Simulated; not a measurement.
SnPd3 (Cu3Au type, Pm-3m), DFT-LDA with PAW potentials, all energies at zero smearing, with the estimated change up to a 700 eV cutoff added, with one set of potentials and settings (totals compare only within such a set). Cell of 4 atoms (1 Sn, 3 Pd): -26415.464 eV.

```json
[
 {"element": "Sn", "reference phase": "I4_1/amd, 2 atoms in the cell", "E (eV/atom)": "-5879.5359"},
 {"element": "Pd", "reference phase": "Fm-3m, 1 atoms in the cell", "E (eV/atom)": "-6844.5892"}
]
```

Formation energy per atom, worked out: (-26415.464 − 1×(-5879.5359) − 3×(-6844.5892))/4 = -0.540 eV/atom (-52 kJ per mol of atoms), at 0 K, without zero-point energy or fitted corrections.

Measured, for comparison: ΔH_f (eV/atom) -0.60 [room temperature; 298 K; as given in Amanda Wang, Ryan Kingsbury, Matthew McDermott et al., Scientific Reports (2021), doi:10.1038/s41598-021-94550-5] against -0.54. The calculation is for a static lattice.

The first step of the workflow began from a Materials Project structure, measured or hypothetical; the Crystallography Open Database files this formula in space group No. 221, but the cells were not matched. Its standing as an ambient phase is unchecked. Symmetry was held in the LDA relaxation; of distortions, only those at the zone centre were tested. The run is not spin-polarised. The references are the lowest solids computed at this level, not always the standard phases. Scalar-relativistic: spin–orbit coupling is off unless named, which matters more the heavier the elements.

Potentials: the later of the program's two PAW sets.
